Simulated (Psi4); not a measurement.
# LiCl (SMILES [Li][Cl]), step by step

Wanted: a structure relaxation (CAM-B3LYP/cc-pVTZ), then the harmonic vibrations, then a single-point energy (MP2/def2-TZVPP) of LiCl. 

The results are computed with Psi4 1.11.

**What was measured.**

Huber and Herzberg, Constants of Diatomic Molecules quotes, for the gas: bond length 2.02067 Å; harmonic wavenumber 643.31 cm⁻¹.

The results are compared with them further down.

## (1) The system as given

The species is LiCl (2 atoms), meant as a singlet with charge 0. SMILES: `[Li][Cl]`. All atoms were displaced at random from a relaxed shape. The run starts from this shape.

Bond lengths: Li1–Cl2 1.944 Å.

## (2) A structure relaxation at CAM-B3LYP/cc-pVTZ (density fitting) (run 1)

Contents of calc.inp:

```
memory 1.6 GB

molecule system {
  Li     0.828276    -0.312366     0.306996
  Cl    -0.867546     0.263400    -0.449824
  symmetry c1
}

set globals {
  basis        cc-pVTZ
  geom_maxiter 60
}

E, wfn = opt("cam-b3lyp", return_wfn=True)
```

On the command line:

```sh
$ psi4 calc.inp calc.out -n 1
```

calc.out:

```text
[...]
  Running in c1 symmetry.
[...]
  Nuclear repulsion =   13.880973879056867
[...]
  Multiplicity = 1
[...]
  Nalpha       = 10
  Nbeta        = 10
[...]
    Number of basis functions: 64
[...]
   @DF-RKS iter   1:  -467.73963859181708   -3.26034e-01   6.10320e-03 ADIIS/DIIS
[...]
   @DF-RKS iter   6:  -467.82009310100221   -1.59730e-11   6.23231e-09 DIIS
[...]
  @DF-RKS Final Energy:  -467.82009310100221
   => Energetics <=
    Nuclear Repulsion Energy =             13.3963165612747037
    One-Electron Energy =                -673.7467288031652970
    Two-Electron Energy =                 215.5238765365721747
    DFT Exchange-Correlation Energy =     -22.9935573956838120
    Empirical Dispersion Energy =           0.0000000000000000
    VV10 Nonlocal Energy =                  0.0000000000000000
    Total Energy =                       -467.8200931010022146
[...]
 Multipole Moments:
 ------------------------------------------------------------------------------------
     Multipole            Electronic (a.u.)      Nuclear  (a.u.)        Total (a.u.)
 ------------------------------------------------------------------------------------
 L = 1.  Multiply by 2.5417464519 to convert [e a0] to [Debye]
 Dipole X            :         -0.0000000           -0.0000000           -0.0000000
 Dipole Y            :         -0.0000000           -0.0000000           -0.0000000
 Dipole Z            :          4.0001242           -1.3026054            2.6975189
 Magnitude           :                                                    2.6975189
[...]
  -Total Gradient:
     Atom            X                  Y                   Z
    ------   -----------------  -----------------  -----------------
       1        0.000000000000    -0.000000000000    -0.000052100015
       2       -0.000000000000    -0.000000000000     0.000122663443
[...]
```

On the terminal:

```text
Optimizer: Optimization complete!
```

It took 8.4 s on 1 thread of Intel Xeon 6975P-C (Granite Rapids), shared host; peak memory 0.46 GiB.

Steps, from the record of the run:

| step | energy from the first frame kept (eV) | largest force (eV/Å) |
| --- | --- | --- |
| 0 | 0.0000 | 0.7419 |
| 1 | -0.0214 | 0.2620 |
| 2 | -0.0248 | 0.0354 |
| 3 | -0.0249 | 0.0063 |

After the run. Bond lengths: Li1–Cl2 2.015 Å.

## (3) The harmonic vibrations at CAM-B3LYP/cc-pVTZ (density fitting) (run 2)

Contents of job.dat:

```
memory 1.6 GB

molecule system {
  0 1
  Li     0.879376    -0.329715     0.329801
  Cl    -0.877798     0.266881    -0.454400
  symmetry c1
}

set t 400.0
set rotational_symmetry_number 1

energy_value = frequencies("cam-b3lyp/cc-pVTZ")
```

On the command line:

```sh
$ psi4 -n 1 job.dat job.out
```

job.out:

```text
[...]
  Running in c1 symmetry.
[...]
  Nuclear repulsion =   13.396316690901672
[...]
  Multiplicity = 1
[...]
  Nalpha       = 10
  Nbeta        = 10
[...]
    Number of basis functions: 64
[...]
   @DF-RKS iter   1:  -467.74114499122578   -3.34287e-01   6.03895e-03 DIIS/ADIIS
[...]
   @DF-RKS iter   9:  -467.82009301475119   -2.16005e-12   1.45784e-09 DIIS
[...]
  @DF-RKS Final Energy:  -467.82009301475119
   => Energetics <=
    Nuclear Repulsion Energy =             13.3890423190999748
    One-Electron Energy =                -673.7329269935640923
    Two-Electron Energy =                 215.5172334377520826
    DFT Exchange-Correlation Energy =     -22.9934417780391662
    Empirical Dispersion Energy =           0.0000000000000000
    VV10 Nonlocal Energy =                  0.0000000000000000
    Total Energy =                       -467.8200930147511372
[...]
  -Total Gradient:
     Atom            X                  Y                   Z
    ------   -----------------  -----------------  -----------------
       1       -0.000000000000    -0.000000000000     0.000140850112
       2        0.000000000000    -0.000000000000    -0.000069926017
[...]
  ==> Harmonic Vibrational Analysis <==
[...]
  Freq [cm^-1]                 650.1157
[...]
  IR activ [km/mol]            126.8337
[...]
  Total E_0, Enthalpy at 0 [K]                                                         -467.81861203 [Eh]
[...]
  Total H, Enthalpy at  400.00 [K]                                                     -467.81386219 [Eh]
[...]
  Total G, Gibbs energy at  400.00 [K]                                                 -467.84773433 [Eh]
[...]
```

It took 17 s on 1 thread of Intel Xeon 6975P-C (Granite Rapids), shared host; peak memory 0.51 GiB.

## (4) The energy at MP2/def2-TZVPP (density fitting, density fitting for correlation) (run 3)

Contents of calc.dat:

```
memory 1600 mb

molecule mol {
  Li     0.879376    -0.329715     0.329801
  Cl    -0.877798     0.266881    -0.454400
}

set globals {
  num_frozen_docc 5
}

result = energy("mp2/def2-TZVPP")
```

On the command line:

```sh
$ psi4 calc.dat calc.out -n 1
```

calc.out:

```text
[...]
  Running in c2v symmetry.
[...]
  Nuclear repulsion =   13.396316690901672
[...]
  Multiplicity = 1
[...]
  Nalpha       = 10
  Nbeta        = 10
[...]
    Number of basis functions: 61
[...]
   @DF-RHF iter   1:  -466.99966214615222   -4.30726e-01   8.38063e-03 DIIS/ADIIS
[...]
   @DF-RHF iter  10:  -467.04129089292752   -1.19371e-12   4.37890e-09 DIIS
[...]
    Orbital Energies [Eh]
    ---------------------
    Doubly Occupied:
       1A1  -104.724562     2A1   -10.453577     3A1    -7.920024
       1B2    -7.919767     1B1    -7.919767     4A1    -2.481021
       5A1    -0.971691     6A1    -0.406849     2B2    -0.378610
       2B1    -0.378610
[...]
  @DF-RHF Final Energy:  -467.04129089292752
   => Energetics <=
    Nuclear Repulsion Energy =             13.3963166909016724
    One-Electron Energy =                -673.7662590333318349
    Two-Electron Energy =                 193.3286514495025870
    Total Energy =                       -467.0412908929275773
[...]
 Multipole Moments:
 ------------------------------------------------------------------------------------
     Multipole            Electronic (a.u.)      Nuclear  (a.u.)        Total (a.u.)
 ------------------------------------------------------------------------------------
 L = 1.  Multiply by 2.5417464519 to convert [e a0] to [Debye]
 Dipole X            :          0.0000000            0.0000000            0.0000000
 Dipole Y            :          0.0000000           -0.0000000           -0.0000000
 Dipole Z            :          4.1576425           -1.3026054            2.8550371
 Magnitude           :                                                    2.8550371
[...]
```

It took 1.2 s on 1 thread of Intel Xeon 6975P-C (Granite Rapids), shared host; peak memory 0.2 GiB.

## (5) What came out

| quantity | value |
| --- | --- |
| run 1, CAM-B3LYP/cc-pVTZ: total energy at the end | -467.82009 Eh |
| run 1, CAM-B3LYP/cc-pVTZ: dipole moment | 6.86 D |
| run 1, CAM-B3LYP/cc-pVTZ: HOMO energy | -8.55 eV |
| run 1, CAM-B3LYP/cc-pVTZ: LUMO energy | -0.98 eV |
| run 1, CAM-B3LYP/cc-pVTZ: HOMO–LUMO gap | 7.56 eV |
| run 1, CAM-B3LYP/cc-pVTZ: bond length | 2.015 Å |
| run 2, CAM-B3LYP/cc-pVTZ: harmonic wavenumber | 650 cm⁻¹ |
| run 2, CAM-B3LYP/cc-pVTZ: zero-point energy | 3.9 kJ/mol |
| run 2, CAM-B3LYP/cc-pVTZ: ideal-gas entropy at 400 K (symmetry number 1 as used) | 53.1 cal/(mol K) |
| run 3, MP2/def2-TZVPP: total energy | -467.27340 Eh |
| run 3, MP2/def2-TZVPP: HOMO energy (Hartree–Fock orbitals) | -10.30 eV |
| run 3, MP2/def2-TZVPP: LUMO energy (Hartree–Fock orbitals) | -0.14 eV |
| run 3, MP2/def2-TZVPP: HOMO–LUMO gap (Hartree–Fock orbitals) | 10.16 eV |
| run 3, MP2/def2-TZVPP: correlation energy (5 core orbitals frozen) | -232.1 mEh |

**Reading.** The optimisation (run 1, CAM-B3LYP/cc-pVTZ) took 4 steps and changed the energy by -0.025 eV. The one mode (run 2, CAM-B3LYP/cc-pVTZ) is real, so the shape is a minimum at this level. At CAM-B3LYP/cc-pVTZ: Experiment gives 643 cm⁻¹ for the harmonic wavenumber (Huber and Herzberg, Constants of Diatomic Molecules), so the computed value is 7 cm⁻¹ (1.1 %) too high.
